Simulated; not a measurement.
## Ladder of methods for the magnetic moment of hcp Co

Reference value: 1.57 μB (measured, temperature not stated, spin, per atom, our sources range from 1.52 to 1.58; as tabulated in Fu and Singh (2018), arXiv:1808.09261).

```json
[
 {"level (code)": "LDA", "value (μB)": "1.51", "cell (Å³/atom)": "10.01"},
 {"level (code)": "PBE", "value (μB)": "1.62", "cell (Å³/atom)": "10.86"},
 {"level (code)": "PBE-D3(BJ)", "value (μB)": "1.60", "cell (Å³/atom)": "10.55"},
 {"level (code)": "r²SCAN-D4", "value (μB)": "1.75", "cell (Å³/atom)": "10.55"},
 {"level (code)": "LC-ωPBE", "value (μB)": "___", "cell (Å³/atom)": "10.21"},
 {"level (code)": "Hartree–Fock", "value (μB)": "2.41", "cell (Å³/atom)": "10.63"}
]
```

Question: One entry is withheld; supply it.

Answer: 
- LC-ωPBE, value (μB): 1.69

Differences against the reference: LDA -0.06 μB, PBE +0.05 μB, PBE-D3(BJ) +0.03 μB, r²SCAN-D4 +0.18 μB, LC-ωPBE +0.12 μB, Hartree–Fock +0.84 μB.

Once the reference is moved by up to 0.10 μB (a margin picked here for doubts on the reference and the settings, and for temperature and zero-point motion) and values within 0.02 μB count as equal, the nearest can be PBE-D3(BJ) (+0.03 μB), PBE (+0.05 μB), LDA (-0.06 μB) or LC-ωPBE (+0.12 μB). Of all the levels shown, Hartree–Fock (+0.84 μB) misses by most. Within 0.4 μB: LDA, PBE, PBE-D3(BJ), r²SCAN-D4, LC-ωPBE.

Computed moments are spin moments: for ferromagnetic elements the cell's total per atom, else within a sphere about the site; measured ones can hold an orbital part. Other magnetic orders were not compared. Spin-polarised runs: LDA (parallel moments), PBE (parallel moments), PBE-D3(BJ) (parallel moments), r²SCAN-D4 (parallel moments), LC-ωPBE (parallel moments), Hartree–Fock (parallel moments). LC-ωPBE (run on a 12×12×8 k mesh, against 24×24×14 for LDA and PBE) and Hartree–Fock: exact exchange on metals is sensitive to the k mesh and can open a false gap. Hartree–Fock: the PAW data were made under another functional than the one run. Hartree–Fock: the run warned that the count of filled bands differs between k points. Values are at the level's own equilibrium cell; Hartree–Fock at the r²SCAN cell. Cutoffs and k meshes differ between the levels. The program's density-functional and Hartree–Fock values are scalar-relativistic unless marked +SOC, with PAW data made under PBE.

Differences are worked out from the printed values.
